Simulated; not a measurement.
System: chalcopyrite AgGaS2. Method: PBEsol (PAW).

Numerical settings: plane-wave cutoff 520 eV, 8×8×8 k mesh, Fermi–Dirac smearing 0.01 eV, no spin polarisation, scalar-relativistic PAW data made under PBE.

Shape and atoms are relaxed at each volume.

Pressure at four volumes; x = ln(V/20.956 Å³). One pressure is withheld.

```json
[
 {"V (Å³/atom)": "20.118", "x": "-0.0408", "P (GPa)": "?"},
 {"V (Å³/atom)": "20.537", "x": "-0.0202", "P (GPa)": "1.53"},
 {"V (Å³/atom)": "20.956", "x": "0.0000", "P (GPa)": "0.00"},
 {"V (Å³/atom)": "21.794", "x": "0.0392", "P (GPa)": "-2.58"}
]
```

Question: Pass a parabola P(x) through the three rows shown, estimate the bulk modulus and its pressure derivative near zero pressure, and predict the withheld pressure.

Answer: Slopes between the rows: (0.00 − (1.53))/(0.0000 − (-0.0202)) = -75.74 and (-2.58 − (0.00))/(0.0392 − (0.0000)) = -65.82 GPa. Their difference over the span 0.0594 is c = 9.92/0.0594 = 167.0 GPa, so P(x) = 1.53 + (-75.74)(x − (-0.0202)) + 167.0 (x − (-0.0202))(x − (0.0000)). At the middle row B = −dP/dx = −[-75.74 + 167.0 × 0.0202] = 72.4 GPa, and B′ = dB/dP = 2c/B = 4.6. At x = -0.0408 the parabola gives 3.23 GPa; the run gives 3.26 GPa. The Birch–Murnaghan fit to the energies at all volumes has B0 = 72.3 GPa and B′ = 4.8.

Measured, for comparison: bulk modulus 67 GPa (temperature not stated, no zero-point or thermal correction, sources range from 60.0 to 72.2; as tabulated in Toher et al. (2017), arXiv:1611.05714). Computed less measured: bulk modulus +8 % (+0.1 % to +20 % over the range).
